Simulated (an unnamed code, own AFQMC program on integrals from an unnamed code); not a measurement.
# CH3Si (doublet): AFQMC on the coupled-cluster ladder at distance Si1–C2 = 3.511 Å, cc-pVDZ, part 2 of 2

unnamed code, Gaussian basis, and an in-house AFQMC program on its integrals; all values are calculated; cc-pVDZ, frozen cores. The steps go on from the part before.

## 9. Phaseless AFQMC, CISD trial on UHF

It reads the integrals that the CCSD(T) run on this determinant wrote.

Command:

```bash
$ afqmc ham --method phaseless --trial cisd --walkers 60 --populations 1 --least-time 40 --time-step 0.005 --steps-per-block 50 --equilibration-blocks 40 --max-blocks 300 --target-error 0.0008 --factor-cut 1e-05 --start spin_pure --seed 1806 --release-times 0.24,0.51,0.99,1.62,2.4 --release-step 0.03 --release-every 4 --taylor-order 6
```

What it wrote:

```text
orbitals 41  electrons 6 5  factors 285 of 444
reference energy -328.31174803 Eh
CCSD correlation -0.19680438 Eh in 44 cycles, weight of the determinant in the CISD state 0.8623
energy of the start -328.491585 Eh
 block  time / (1/Eh)  mean weight  energy / Eh
     1     0.250  1.0007  -328.497041
     2     0.500  1.0026  -328.504381
     3     0.750  0.9985  -328.508306
     4     1.000  1.0003  -328.512738
     5     1.250  0.9986  -328.514526
     6     1.500  1.0002  -328.515603
     7     1.750  0.9998  -328.511959
     8     2.000  0.9997  -328.515477
     9     2.250  0.9999  -328.515818
    10     2.500  0.9992  -328.515787
    11     2.750  0.9996  -328.516952
    16     4.000  1.0001  -328.517628
    21     5.250  1.0011  -328.516030
    26     6.500  1.0010  -328.514062
    31     7.750  0.9990  -328.514909
    36     9.000  1.0018  -328.511775
    41    10.250  0.9997  -328.514928
    46    11.500  1.0022  -328.516729
    51    12.750  0.9991  -328.516745
    56    14.000  0.9985  -328.517147
    61    15.250  0.9975  -328.513699
    66    16.500  0.9983  -328.511147
    71    17.750  0.9999  -328.512626
    76    19.000  1.0000  -328.514054
    81    20.250  0.9983  -328.513940
    86    21.500  1.0003  -328.518178
    91    22.750  1.0000  -328.519356
    96    24.000  0.9998  -328.515511
   101    25.250  1.0009  -328.519118
   106    26.500  1.0031  -328.519550
   111    27.750  1.0020  -328.509133
   116    29.000  0.9998  -328.515633
   121    30.250  1.0020  -328.511998
   126    31.500  0.9984  -328.520338
   131    32.750  0.9989  -328.516984
   136    34.000  0.9992  -328.520230
   141    35.250  0.9977  -328.514651
   146    36.500  0.9995  -328.515160
   151    37.750  1.0032  -328.515995
   156    39.000  0.9992  -328.516050
   161    40.250  0.9972  -328.518088
   166    41.500  0.9978  -328.516197
   171    42.750  1.0013  -328.513867
   176    44.000  1.0008  -328.518118
   181    45.250  0.9987  -328.514861
   186    46.500  0.9993  -328.512703
   191    47.750  1.0005  -328.512517
   196    49.000  0.9994  -328.513836
blocks merged  error / Eh  count
     1  0.000275  160
     2  0.000329  80
     4  0.000377  40
     8  0.000402  20
    16  0.000441  10
released: time / (1/Eh)  energy / Eh  error  mean overlap
  0.24  -328.515952  0.000611  1.0057
  0.51  -328.515739  0.000557  1.0292
  0.99  -328.515714  0.000685  1.0732
  1.62  -328.516706  0.000508  1.0693
  2.40  -328.515987  0.000864  1.1240
energy -328.516076 +/- 0.000402 Eh
```

Energy -8939.3778 ± 0.0109 eV. Caveats: constraint bias not in the error.

## 10. CCSD(T) on ROHF

in.yaml

```yaml
crystal:
  periodic: [false, false, false]
  atoms:
    - {symbol: Si, position_ang: [-0.009033, 0.000000, 0.944278]}
    - {symbol: C, position_ang: [0.040080, -0.000002, -2.566378]}
    - {symbol: H, position_ang: [0.624138, -1.216386, 1.521392]}
    - {symbol: H, position_ang: [0.624333, 1.216284, 1.521393]}
    - {symbol: H, position_ang: [-1.474368, 0.000118, 1.226785]}
basis:
  gaussian: {orbitals: cc-pVDZ}
magnetization: {spin_polarized: false, initial_magnetization: 1}
correlation: {method: ccsd_t, electrons: outside_noble_gas, hamiltonian_folder: ham}
```

Command:

```bash
$ dft run in.yaml --threads 1 --pin off --events-out ev --progress --plain --max-ram 1382MiB
```

What it wrote (excerpt; [...] marks lines left out):

```text
Functional definition: HF
  name "HF"
  cite "Fock, Z. Phys. 61, 126 (1930) doi:10.1007/BF01340294"
  parent pbe
[...]
444 factors; integrals over basis functions are off by at most 1.2e-3 eV
[...]
mean field -8931.34333748 eV, -328.2208137704 hartree, gradient 1.2e-6 eV, S^2 0.750000; 13 other end points of the search recorded, 0 dependent functions left out
[...]
determinant -8931.34333748 eV, -328.2208137704 hartree, with singles and doubles -8937.44527581 eV, -328.4450558681 hartree
determinant -8931.33869679 eV, -328.2206432283 hartree, with singles and doubles -8937.43522054 eV, -328.4446863438 hartree
determinant -8931.26336719 eV, -328.2178749166 hartree, with singles and doubles -8938.67866015 eV, -328.4903819067 hartree
determinant -8931.26194001 eV, -328.2178224687 hartree, with singles and doubles -8938.67684965 eV, -328.4903153719 hartree
determinant -8931.16949598 eV, -328.2144252131 hartree, with singles and doubles -8937.30162638 eV, -328.4397768488 hartree
determinant -8931.26336719 eV, -328.2178749166 hartree, with singles and doubles -8939.02529476 eV, -328.5031204934 hartree
determinant -8931.26194001 eV, -328.2178224687 hartree, with singles and doubles -8939.02358180 eV, -328.5030575432 hartree
unrestricted determinant -8933.81778480 eV, -328.3117480324 hartree, S^2 1.7062
6 core orbitals not correlated: weight in the atoms' cores, before any rotation towards them, 1.000 or more for the frozen orbitals, at most 0.000 for the correlated occupied ones
reference -8931.26194001 eV, -328.2178224687 hartree; 6, 5 occupied and 35, 36 virtual orbitals, 444 factors
second order -5.52046734 eV of doubles, -0.07690829 eV of singles
cycle   1  -7.76163947 eV  change    2.3e-6 eV  update   9.7e-7
cycle   2  -7.76163706 eV  change    2.4e-6 eV  update   1.0e-6
perturbative correction -0.28017834 eV, -0.0102963639 hartree
WARN: these amplitudes may be one of several solutions (largest doubles amplitude 0.26, level shift 3.04 eV)
Total energy: -8939.30375541 eV, -328.5133537336 hartree
```

It took 8.5 s on 1 thread of Arm Neoverse V2, shared host.

From the report: correlation -8.0418 eV; T1 0.154; largest double amplitude 0.26. The report flags that the cluster equations may have other roots.

This run also writes the integrals to the folder ham.

## 11. Phaseless AFQMC, CISD trial on ROHF

It reads the integrals that the CCSD(T) run on this determinant wrote.

Command:

```bash
$ afqmc ham --method phaseless --trial cisd --walkers 60 --populations 1 --least-time 40 --time-step 0.005 --steps-per-block 50 --equilibration-blocks 40 --max-blocks 300 --target-error 0.0008 --factor-cut 1e-05 --start spin_pure --seed 1806 --release-times 0.24,0.51,0.99,1.62,2.4 --release-step 0.03 --release-every 4 --taylor-order 6
```

What it wrote:

```text
orbitals 41  electrons 6 5  factors 285 of 444
reference energy -328.21782247 Eh
CCSD correlation -0.28523399 Eh in 22 cycles, weight of the determinant in the CISD state 0.5121
energy of the start -328.503056 Eh
 block  time / (1/Eh)  mean weight  energy / Eh
     1     0.250  0.9989  -328.495707
     2     0.500  1.0022  -328.496709
     3     0.750  0.9979  -328.499187
     4     1.000  0.9995  -328.502832
     5     1.250  0.9974  -328.502022
     6     1.500  1.0013  -328.500908
     7     1.750  1.0003  -328.499095
     8     2.000  0.9994  -328.497242
     9     2.250  1.0004  -328.502331
    10     2.500  1.0002  -328.507126
    17     4.250  1.0012  -328.499990
    25     6.250  1.0002  -328.506885
    33     8.250  1.0002  -328.514557
    41    10.250  0.9992  -328.509713
    49    12.250  0.9976  -328.509052
    57    14.250  0.9996  -328.507150
    65    16.250  0.9995  -328.517373
    73    18.250  0.9964  -328.505316
    81    20.250  0.9983  -328.514817
    89    22.250  0.9934  -328.514310
    97    24.250  1.0006  -328.534833
   105    26.250  0.9979  -328.509365
   113    28.250  0.9995  -328.522923
   121    30.250  1.0008  -328.524905
   129    32.250  1.0015  -328.529317
   137    34.250  0.9987  -328.505338
   145    36.250  0.9999  -328.509619
   153    38.250  1.0001  -328.518620
   161    40.250  0.9989  -328.513533
   169    42.250  1.0012  -328.515993
   177    44.250  0.9969  -328.512295
   185    46.250  0.9920  -328.507846
   193    48.250  0.9989  -328.506993
   201    50.250  0.9994  -328.522636
   209    52.250  0.9991  -328.507711
   217    54.250  0.9986  -328.504218
   225    56.250  1.0018  -328.510706
   233    58.250  0.9981  -328.503985
   241    60.250  1.0022  -328.526659
   249    62.250  0.9963  -328.527000
   257    64.250  0.9988  -328.512528
   265    66.250  0.9996  -328.510503
   273    68.250  1.0009  -328.510250
   281    70.250  1.0017  -328.517853
   289    72.250  0.9992  -328.494190
   297    74.250  0.9980  -328.503892
   305    76.250  0.9982  -328.509710
   313    78.250  0.9998  -328.510597
   321    80.250  1.0023  -328.502163
   329    82.250  1.0014  -328.516003
blocks merged  error / Eh  count
     1  0.000502  290
     2  0.000602  145
     4  0.000718  72
     8  0.000796  36
    16  0.000798  18
    32  0.000812  9
released: time / (1/Eh)  energy / Eh  error  mean overlap
  0.24  -328.512057  0.001142  1.0067
  0.51  -328.511739  0.001215  1.0117
  0.99  -328.510998  0.001125  1.0455
  1.62  -328.514421  0.001674  1.0083
  2.40  -328.513541  0.002268  1.0467
energy -328.512210 +/- 0.000798 Eh
```

Energy -8939.2726 ± 0.0217 eV. Caveats: constraint bias not in the error; other roots.

## 12. AFQMC on the ladder

On the UHF determinant, counted from CCSD(T) (a yardstick, not exact):

| level | energy (eV) | from CCSD(T) (kcal/mol) | statistical error (kcal/mol) |
| --- | --- | --- | --- |
| HF | -8933.8178 | +125.80 |  |
| MP2 | -8937.8464 | +32.90 |  |
| CCSD | -8939.1731 | +2.30 |  |
| CCSD(T) | -8939.2729 | 0.00 |  |
| Phaseless AFQMC, CISD trial, step 0.005, 60 walkers | -8939.3778 | -2.42 | 0.25 |

On the ROHF determinant, counted from CCSD(T) (a yardstick, not exact):

| level | energy (eV) | from CCSD(T) (kcal/mol) | statistical error (kcal/mol) |
| --- | --- | --- | --- |
| HF | -8931.2619 | +185.45 |  |
| MP2 | -8936.8593 | +56.37 |  |
| CCSD | -8939.0236 | +6.46 |  |
| CCSD(T) | -8939.3038 | 0.00 |  |
| Phaseless AFQMC, CISD trial, step 0.005, 60 walkers | -8939.2726 | +0.72 | 0.50 |

The functionals' totals stand on their own zeros and serve differences with other points: PBE -8948.833 eV; r2SCAN -8953.327 eV; PBE0 -8949.913 eV; B3LYP -8955.476 eV; wB97M-V -8953.334 eV; B2PLYP -8950.107 eV.

## 13. Results

What follows sums up all 2 parts.

| quantity | value |
| --- | --- |
| Phaseless AFQMC, CISD trial on UHF from CCSD(T) | -2.42 ± 0.25 kcal/mol |
| Phaseless AFQMC, CISD trial on ROHF from CCSD(T) | +0.72 ± 0.50 kcal/mol |

On UHF the phaseless walk with the CISD trial lies -2.42 kcal/mol from CCSD(T), 10 times its error bar. On ROHF the phaseless walk with the CISD trial lies +0.72 kcal/mol from CCSD(T), within three error bars. Error bars are statistical and leave out the constraint, the time step and what remains of the start.
